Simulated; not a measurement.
**NH₄+ (singlet): one geometry, many settings at a displaced geometry (v1)**

What do other methods and options give for NH₄+ (singlet) at this geometry, and how long do they take?

The runs use an electronic-structure code, Gaussian basis; the settings change from run to run.

13 further runs of the same task are left out: 6 that didn't finish, 7 set aside as unsound or not needed.

### Step 1. The system

The geometry is a PBE0/def2-TZVP stationary point (not a proven minimum) with its atoms shifted at random (size 0.040 Å).

5 atoms, charge 1, spin multiplicity 1.

Atoms are counted from 1 here; the program's logs count them from 0.

Bond lengths: N1–H2 1.007 Å, N1–H3 0.940 Å, N1–H4 1.060 Å, N1–H5 1.020 Å. Angles: H2–N1–H3 110.0°, H2–N1–H4 112.6°, H2–N1–H5 115.2°, H3–N1–H4 107.0°, H3–N1–H5 108.3°, H4–N1–H5 103.3°.

Coordinates:

```csv
atom,x (Å),y (Å),z (Å)
N1,0.0060,-0.0002,0.0092
H2,0.5955,0.5759,0.5882
H3,-0.5398,-0.5453,0.5471
H4,-0.6386,0.5697,-0.6090
H5,0.4995,-0.5973,-0.6539
```

### Step 2. CCSD(T)/def2-SVP

in.yaml

```yaml
crystal:
  periodic: [false, false, false]
  atoms:
    - {symbol: N, position_ang: [0.006000, -0.000219, 0.009183]}
    - {symbol: H, position_ang: [0.595510, 0.575941, 0.588244]}
    - {symbol: H, position_ang: [-0.539790, -0.545297, 0.547100]}
    - {symbol: H, position_ang: [-0.638629, 0.569733, -0.609048]}
    - {symbol: H, position_ang: [0.499531, -0.597340, -0.653902]}
basis:
  gaussian: {orbitals: def2-SVP}
total_charge: 1
magnetization: {spin_polarized: true, initial_magnetization: 0}
hamiltonian: {xc: {name: PBE0}}
correlation: {method: ccsd_t, electrons: outside_noble_gas}
scf: {omitted_lower_state_checks: [cluster_reference]}
```

The run is started by

```
$ dft run in.yaml --threads 1 --pin off --events-out ev --progress --plain --max-ram 2176MiB
```

The log of the run, cut to the lines that bear on the results:

```text
Functional definition: PBE0
  name "PBE0"
  cite "Adamo & Barone, J. Chem. Phys. 110, 6158 (1999) doi:10.1063/1.478522"
  cite "Perdew, Burke & Ernzerhof, Phys. Rev. Lett. 77, 3865 (1996) doi:10.1103/PhysRevLett.77.3865"
  parent pbe
[...]
350 factors; integrals over basis functions are off by at most 8.1e-4 eV
[...]
mean field -1545.01663300 eV, -56.7783140130 hartree, gradient 4.0e-6 eV, S^2 0.000000; 0 other end points of the search recorded, 0 dependent functions left out
1 core orbitals not correlated: weight in the atoms' cores, before any rotation towards them, 1.000 or more for the frozen orbitals, at most 0.000 for the correlated occupied ones
reference -1537.08688330 eV, -56.4869010863 hartree; 4, 4 occupied and 29, 29 virtual orbitals, 350 factors
second order -5.11565929 eV of doubles, -0.05977980 eV of singles
cycle   1  -5.46853225 eV  change   -3.0e-1 eV  update   3.4e-2
[...]
cycle   7  -5.59929516 eV  change   -3.3e-6 eV  update   3.3e-6
perturbative correction -0.10306919 eV, -0.0037877229 hartree
Total energy: -1542.78924765 eV, -56.6964591112 hartree
Checks for a lower state left out: cluster_reference
```

Run time: 0.42 s. Hardware: 1 thread of Intel Xeon 6975P-C, shared host.

From the report: ⟨S²⟩ of the determinant 0.000 (pure singlet: 0.00); correlation -5.7024 eV; T1 0.004; largest double amplitude 0.03. The orbitals are Kohn-Sham ones, so correlation energy and T1 don't compare with those on Hartree-Fock orbitals.

### Step 3. MRCISD+Q(relaxed)(8,5)/def2-SVP

in.yaml: that of step 2 with these lines changed.

```diff
@@ -11,5 +11,2 @@
 total_charge: 1
-magnetization: {spin_polarized: true, initial_magnetization: 0}
-hamiltonian: {xc: {name: PBE0}}
-correlation: {method: ccsd_t, electrons: outside_noble_gas}
-scf: {omitted_lower_state_checks: [cluster_reference]}
+correlation: {method: fic_mrcisd_q_relaxed, electrons: outside_noble_gas, active_space: {window: {electrons: 8, orbitals: 5}}}
```

The command is unchanged.

The log of the run, cut to the lines that bear on the results:

```text
Functional definition: HF
  name "HF"
  cite "Fock, Z. Phys. 61, 126 (1930) doi:10.1007/BF01340294"
  parent pbe
[...]
350 factors; integrals over basis functions are off by at most 8.1e-4 eV
[...]
mean field -1537.16066546 eV, -56.4896125307 hartree, gradient 6.7e-6 eV, S^2 0.000000; 0 other end points of the search recorded, 0 dependent functions left out
reference -1537.16066546 eV, -56.4896125307 hartree; 5, 5 occupied and 29, 29 virtual orbitals, 350 factors
state -1537.67811756 eV, -56.5086285447 hartree
contracted CI cycle   1: correlation -0.00000000 eV, -0.0000000000 hartree, residual 2.31e1 eV
contracted CI cycle   2: correlation -4.64621252 eV, -0.1707451606 hartree, residual 4.60e0 eV
contracted CI cycle   3: correlation -4.84566020 eV, -0.1780747278 hartree, residual 1.44e0 eV
contracted CI cycle   4: correlation -4.86887462 eV, -0.1789278421 hartree, residual 4.70e-1 eV
contracted CI cycle   5: correlation -4.87144688 eV, -0.1790223707 hartree, residual 1.17e-1 eV
contracted CI cycle   6: correlation -4.87160133 eV, -0.1790280468 hartree, residual 3.20e-2 eV
contracted CI cycle   7: correlation -4.87161172 eV, -0.1790284285 hartree, residual 1.04e-2 eV
contracted CI cycle   8: correlation -4.87161290 eV, -0.1790284719 hartree, residual 2.67e-3 eV
contracted CI cycle   9: correlation -4.87161297 eV, -0.1790284747 hartree, residual 8.10e-4 eV
state -1537.67811756 eV, -56.5086285447 hartree; corrected -1542.80317085 eV, -56.6969707792 hartree
Total energy: -1542.80317085 eV, -56.6969707792 hartree
```

It took 0.33 s on 1 thread of Intel Xeon 6975P-C, shared host.

From the report: 25 determinants; active occupations 2.00, 2.00, 2.00, 1.98, 0.02.

### Step 4. CCSDT on RHF/6-31G

in.yaml: that of step 3 with these lines changed.

```diff
@@ -9,4 +9,6 @@
 basis:
-  gaussian: {orbitals: def2-SVP}
+  gaussian: {orbitals: 6-31G}
 total_charge: 1
-correlation: {method: fic_mrcisd_q_relaxed, electrons: outside_noble_gas, active_space: {window: {electrons: 8, orbitals: 5}}}
+magnetization: {spin_polarized: false}
+correlation: {method: ccsdt, electrons: all, diis_vectors: 4}
+scf: {lower_state_search: full}
```

Same command.

The log of the run, cut to the lines that bear on the results:

```text
Functional definition: HF
  name "HF"
  cite "Fock, Z. Phys. 61, 126 (1930) doi:10.1007/BF01340294"
  parent pbe
[...]
394 factors; integrals over basis functions are off by at most 1.4e-7 eV
[...]
mean field -1537.64696846 eV, -56.5074838365 hartree, gradient 2.2e-6 eV, S^2 0.000000; 0 other end points of the search recorded, 0 dependent functions left out
reference -1537.64696846 eV, -56.5074838365 hartree; 5, 5 occupied and 12, 12 virtual orbitals, 394 factors
second order -3.17629400 eV of doubles, -0.00000000 eV of singles
cycle   1  -3.43437896 eV  change   -2.6e-1 eV  update   3.9e-2
[...]
cycle  10  -3.61933939 eV  change   -4.1e-7 eV  update   1.9e-7
Total energy: -1541.26630785 eV, -56.6404921057 hartree
```

Run time: 0.15 s. Hardware: 1 thread of Intel Xeon 6975P-C, shared host.

From the report: correlation -3.6193 eV; T1 0.005; largest double amplitude 0.05.

### Step 5. CCSD on UHF/6-31G

in.yaml: that of step 4 with these lines changed.

```diff
@@ -11,4 +11,4 @@
 total_charge: 1
-magnetization: {spin_polarized: false}
-correlation: {method: ccsdt, electrons: all, diis_vectors: 4}
-scf: {lower_state_search: full}
+magnetization: {spin_polarized: true, initial_magnetization: 0}
+correlation: {method: ccsd, electrons: valence}
+scf: {lower_state_search: light}
```

Launched as before.

The log of the run, cut to the lines that bear on the results:

```text
Functional definition: HF
  name "HF"
  cite "Fock, Z. Phys. 61, 126 (1930) doi:10.1007/BF01340294"
  parent pbe
[...]
260 factors; integrals over basis functions are off by at most 2.0e-4 eV
[...]
mean field -1537.64700464 eV, -56.5074851661 hartree, gradient 7.6e-7 eV, S^2 0.000000; 1 other end points of the search recorded, 0 dependent functions left out
1 core orbitals not correlated: weight in the atoms' cores, before any rotation towards them, 1.000 or more for the frozen orbitals, at most 0.000 for the correlated occupied ones
reference -1537.64700464 eV, -56.5074851661 hartree; 4, 4 occupied and 12, 12 virtual orbitals, 260 factors
second order -3.14360984 eV of doubles, -0.00000000 eV of singles
cycle   1  -3.40469842 eV  change   -2.6e-1 eV  update   3.6e-2
[...]
cycle   7  -3.55167099 eV  change   -2.4e-6 eV  update   3.2e-6
Total energy: -1541.19867563 eV, -56.6380066674 hartree
```

It took 0.12 s on 1 thread of Intel Xeon 6975P-C, shared host.

From the report: ⟨S²⟩ of the determinant 0.000 (pure singlet: 0.00); correlation -3.5517 eV; T1 0.006; largest double amplitude 0.04.

### Step 6. CASCI(6,3)/6-31G

in.yaml: that of step 5 with these lines changed.

```diff
@@ -11,4 +11,4 @@
 total_charge: 1
-magnetization: {spin_polarized: true, initial_magnetization: 0}
-correlation: {method: ccsd, electrons: valence}
-scf: {lower_state_search: light}
+correlation: {active_space: {window: {electrons: 6, orbitals: 3}, fixed_orbitals: true}}
+scf: {lower_state_search: off}
+output: {forces: true}
```

Launched as before.

The log of the run, cut to the lines that bear on the results:

```text
Functional definition: HF
  name "HF"
  cite "Fock, Z. Phys. 61, 126 (1930) doi:10.1007/BF01340294"
  parent pbe
[...]
260 factors; integrals over basis functions are off by at most 2.0e-4 eV
[...]
mean field -1537.64700464 eV, -56.5074851661 hartree, gradient 2.2e-6 eV, S^2 0.000000; 0 other end points of the search recorded, 0 dependent functions left out
reference -1537.64700464 eV, -56.5074851661 hartree; 5, 5 occupied and 12, 12 virtual orbitals, 260 factors
state -1537.64700464 eV, -56.5074851661 hartree
[...]
Total energy: -1537.64700464 eV, -56.5074851661 hartree
Atom 0 at     0.006000    -0.000219     0.009183 Å, force     0.311325     2.494573    -4.343778 eV/Å
Atom 1 at     0.595510     0.575941     0.588244 Å, force     0.267153     0.078361    -0.300603 eV/Å
Atom 2 at    -0.539790    -0.545297     0.547100 Å, force    -2.308148    -2.410293     2.585166 eV/Å
Atom 3 at    -0.638629     0.569733    -0.609048 Å, force     1.230673    -0.469237     1.411693 eV/Å
Atom 4 at     0.499531    -0.597340    -0.653902 Å, force     0.498998     0.306596     0.647522 eV/Å
Dipole moment:    -0.027779     0.004020    -0.047619 e Å
Checks for a lower state left out: starts, cluster_reference, orbital_swaps, neighbouring_geometries, increment
```

It took 0.09 s on 1 thread of Intel Xeon 6975P-C, shared host.

From the report: 1 determinant; active occupations 2.00, 2.00, 2.00. With so small a space the active step adds no correlation: the energy is the mean field's.

### Step 7. MRCISD+Q(relaxed)(2,8)/6-31G

in.yaml: that of step 6 with these lines changed.

```diff
@@ -11,4 +11,4 @@
 total_charge: 1
-correlation: {active_space: {window: {electrons: 6, orbitals: 3}, fixed_orbitals: true}}
-scf: {lower_state_search: off}
-output: {forces: true}
+correlation: {method: fic_mrcisd_q_relaxed, electrons: all, active_space: {window: {electrons: 2, orbitals: 8}}}
+accuracy: high
+scf: {lower_state_search: light}
```

Same command.

The log of the run, cut to the lines that bear on the results:

```text
Functional definition: HF
  name "HF"
  cite "Fock, Z. Phys. 61, 126 (1930) doi:10.1007/BF01340294"
  parent pbe
[...]
408 factors; integrals over basis functions are off by at most 3.5e-9 eV
[...]
mean field -1537.64696848 eV, -56.5074838371 hartree, gradient 1.5e-8 eV, S^2 0.000000; 0 other end points of the search recorded, 0 dependent functions left out
reference -1537.64696848 eV, -56.5074838371 hartree; 5, 5 occupied and 12, 12 virtual orbitals, 408 factors
state -1538.24184839 eV, -56.5293452706 hartree
contracted CI cycle   1: correlation 0.00000000 eV, 0.0000000000 hartree, residual 1.62e1 eV
contracted CI cycle   2: correlation -2.69080815 eV, -0.0988853757 hartree, residual 3.67e0 eV
contracted CI cycle   3: correlation -2.87732192 eV, -0.1057396304 hartree, residual 1.33e0 eV
contracted CI cycle   4: correlation -2.90402759 eV, -0.1067210455 hartree, residual 4.68e-1 eV
[...]
contracted CI cycle   7: correlation -2.90737849 eV, -0.1068441887 hartree, residual 1.58e-2 eV
contracted CI cycle   8: correlation -2.90738217 eV, -0.1068443240 hartree, residual 5.43e-3 eV
contracted CI cycle   9: correlation -2.90738261 eV, -0.1068443403 hartree, residual 1.97e-3 eV
contracted CI cycle  10: correlation -2.90738267 eV, -0.1068443425 hartree, residual 7.04e-4 eV
contracted CI cycle  11: correlation -2.90738268 eV, -0.1068443427 hartree, residual 2.36e-4 eV
contracted CI cycle  12: correlation -2.90738268 eV, -0.1068443428 hartree, residual 7.54e-5 eV
contracted CI cycle  13: correlation -2.90738268 eV, -0.1068443428 hartree, residual 2.34e-5 eV
contracted CI cycle  14: correlation -2.90738268 eV, -0.1068443428 hartree, residual 7.86e-6 eV
contracted CI cycle  15: correlation -2.90738268 eV, -0.1068443428 hartree, residual 2.33e-6 eV
state -1538.24184839 eV, -56.5293452706 hartree; corrected -1541.25972091 eV, -56.6402500400 hartree
WARN: 3 active orbitals are nearly empty or full. The corrections depend on them more than the energy does, and are more stable in an active space without them
Total energy: -1541.25972091 eV, -56.6402500400 hartree
```

Wall time 2.3 s (1 thread of Intel Xeon 6975P-C, shared host); peak memory 0.27 GiB.

From the report: 64 determinants; active occupations 1.98, 0.02, 0.00, 0.00, 0.00, 0.00, 0.00, 0.00. The report marks this result as in doubt.

### Step 8. CCSD/def2-SVPD

in.yaml: that of step 7 with these lines changed.

```diff
@@ -9,6 +9,7 @@
 basis:
-  gaussian: {orbitals: 6-31G}
+  gaussian: {orbitals: def2-SVPD}
 total_charge: 1
-correlation: {method: fic_mrcisd_q_relaxed, electrons: all, active_space: {window: {electrons: 2, orbitals: 8}}}
-accuracy: high
-scf: {lower_state_search: light}
+magnetization: {spin_polarized: false}
+hamiltonian: {xc: {name: PBE0}}
+correlation: {method: ccsd, electrons: valence}
+output: {forces: true}
```

Launched as before.

The log of the run, cut to the lines that bear on the results:

```text
Functional definition: PBE0
  name "PBE0"
  cite "Adamo & Barone, J. Chem. Phys. 110, 6158 (1999) doi:10.1063/1.478522"
  cite "Perdew, Burke & Ernzerhof, Phys. Rev. Lett. 77, 3865 (1996) doi:10.1103/PhysRevLett.77.3865"
  parent pbe
[...]
510 factors; integrals over basis functions are off by at most 6.5e-4 eV
[...]
mean field -1545.12769465 eV, -56.7823954532 hartree, gradient 1.7e-7 eV, S^2 0.000000; 0 other end points of the search recorded, 0 dependent functions left out
1 core orbitals not correlated: weight in the atoms' cores, before any rotation towards them, 1.000 or more for the frozen orbitals, at most 0.000 for the correlated occupied ones
reference -1537.13603741 eV, -56.4887074666 hartree; 4, 4 occupied and 47, 47 virtual orbitals, 510 factors
second order -5.29210702 eV of doubles, -0.06898687 eV of singles
cycle   1  -5.64075528 eV  change   -2.8e-1 eV  update   3.4e-2
[...]
cycle   7  -5.77091373 eV  change   -7.3e-6 eV  update   4.7e-6
[...]
Total energy: -1542.90695114 eV, -56.7007846345 hartree
Atom 0 at     0.006000    -0.000219     0.009183 Å, force     0.644957     2.707957    -4.187200 eV/Å
Atom 1 at     0.595510     0.575941     0.588244 Å, force     0.709815     0.550175     0.222178 eV/Å
Atom 2 at    -0.539790    -0.545297     0.547100 Å, force    -2.828550    -2.889908     2.967664 eV/Å
Atom 3 at    -0.638629     0.569733    -0.609048 Å, force     0.743423    -0.191946     0.929462 eV/Å
Atom 4 at     0.499531    -0.597340    -0.653902 Å, force     0.730355    -0.176278     0.067897 eV/Å
Dipole moment:    -0.017881     0.006470    -0.036626 e Å
```

Wall time 0.99 s (1 thread of Intel Xeon 6975P-C, shared host).

From the report: correlation -5.7709 eV; T1 0.005; largest double amplitude 0.02. The orbitals are Kohn-Sham ones, so correlation energy and T1 don't compare with those on Hartree-Fock orbitals.

### Step 9. HF/6-31G

in.yaml: that of step 8 with these lines changed.

```diff
@@ -9,7 +9,6 @@
 basis:
-  gaussian: {orbitals: def2-SVPD}
+  gaussian: {orbitals: 6-31G}
 total_charge: 1
 magnetization: {spin_polarized: false}
-hamiltonian: {xc: {name: PBE0}}
-correlation: {method: ccsd, electrons: valence}
-output: {forces: true}
+hamiltonian: {xc: hf}
+output: {orbitals: {seedname: orbitals}}
```

Same command.

The log of the run:

```text
Functional definition: HF
  name "HF"
  cite "Fock, Z. Phys. 61, 126 (1930) doi:10.1007/BF01340294"
  parent pbe
  exchange = exact_x
  correlation = 0
260 factors; integrals over basis functions are off by at most 2.0e-4 eV
mean field evaluation 1: about -1534.1399 eV, gradient 4.3e1 eV
mean field evaluation 2: about -1534.1369 eV, gradient 4.3e1 eV
mean field evaluation 4: about -1537.6429 eV, gradient 1.2e0 eV
mean field evaluation 8: about -1537.6470 eV, gradient 3.3e-6 eV
mean field -1537.64700464 eV, -56.5074851661 hartree, gradient 4.5e-5 eV, S^2 0.000000; 0 other end points of the search recorded, 0 dependent functions left out
reference -1537.64700464 eV, -56.5074851661 hartree; 5, 5 occupied and 12, 12 virtual orbitals, 260 factors
Total energy: -1537.64700464 eV, -56.5074851661 hartree
```

Wall time 0.09 s (1 thread of Intel Xeon 6975P-C, shared host).

### Step 10. CASSCF(8,7)/6-31G

in.yaml: that of step 9 with these lines changed.

```diff
@@ -11,4 +11,3 @@
 total_charge: 1
-magnetization: {spin_polarized: false}
-hamiltonian: {xc: hf}
-output: {orbitals: {seedname: orbitals}}
+correlation: {active_space: {window: {electrons: 8, orbitals: 7}}}
+output: {forces: true}
```

The command is unchanged.

The log of the run, cut to the lines that bear on the results:

```text
Functional definition: HF
  name "HF"
  cite "Fock, Z. Phys. 61, 126 (1930) doi:10.1007/BF01340294"
  parent pbe
[...]
260 factors; integrals over basis functions are off by at most 2.0e-4 eV
[...]
mean field -1537.64700464 eV, -56.5074851661 hartree, gradient 2.2e-6 eV, S^2 0.000000; 0 other end points of the search recorded, 0 dependent functions left out
reference -1537.64700464 eV, -56.5074851661 hartree; 5, 5 occupied and 12, 12 virtual orbitals, 260 factors
state -1539.63246680 eV, -56.5804495546 hartree
[...]
Total energy: -1539.63246680 eV, -56.5804495546 hartree
Atom 0 at     0.006000    -0.000219     0.009183 Å, force    -0.204602     1.872789    -3.505506 eV/Å
Atom 1 at     0.595510     0.575941     0.588244 Å, force     0.833400     0.650968     0.179671 eV/Å
Atom 2 at    -0.539790    -0.545297     0.547100 Å, force    -2.287995    -2.381600     2.545121 eV/Å
Atom 3 at    -0.638629     0.569733    -0.609048 Å, force     0.707713     0.044745     0.807206 eV/Å
Atom 4 at     0.499531    -0.597340    -0.653902 Å, force     0.951484    -0.186903    -0.026492 eV/Å
Dipole moment:    -0.033051    -0.005951    -0.032818 e Å
```

Wall time 2.1 s (1 thread of Intel Xeon 6975P-C, shared host).

From the report: 1,225 determinants; active occupations 2.00, 1.98, 1.98, 1.98, 0.02, 0.02, 0.02.

### Step 11. The runs in one table

Where basis and cores are those of an earlier FCI/6-31G run (-1541.2432 eV), and the state is the same kind, the miss against it is given. † marks a result that the program doubts.

```csv
level,correlated,functions,energy (eV),from FCI (meV),time
CCSD(T)/def2-SVP (on PBE0 orbitals),outside noble gas,34,-1542.7892,,0.42 s
"MRCISD+Q(relaxed)(8,5)/def2-SVP",outside noble gas,34,-1542.8032,,0.33 s
CCSDT on RHF/6-31G,all,17,-1541.2663,,0.15 s
CCSD on UHF/6-31G,valence,17,-1541.1987,44.5,0.12 s
"CASCI(6,3)/6-31G",,17,-1537.6470,3596.2,0.09 s
"MRCISD+Q(relaxed)(2,8)/6-31G †",all,17,-1541.2597,,2.3 s
CCSD/def2-SVPD (on PBE0 orbitals),valence,52,-1542.9070,,0.99 s
HF/6-31G,,17,-1537.6470,3596.2,0.09 s
"CASSCF(8,7)/6-31G",,17,-1539.6325,1610.7,2.1 s
```

### Step 12. Summary of results

| quantity | value |
| --- | --- |
| runs | 9 |
| quickest | CASCI(6,3)/6-31G, 0.09 s |
| slowest | MRCISD+Q(relaxed)(2,8)/6-31G †, 2.3 s |

What this shows: Total energies in different bases, with other cores or another treatment of relativity can't be set against each other. MRCISD+Q(relaxed)(2,8)/6-31G † took 25 times as long as CASCI(6,3)/6-31G; the jobs differ in more than the method. Hartree-Fock, CASSCF and CASCI lack dynamic correlation by design.
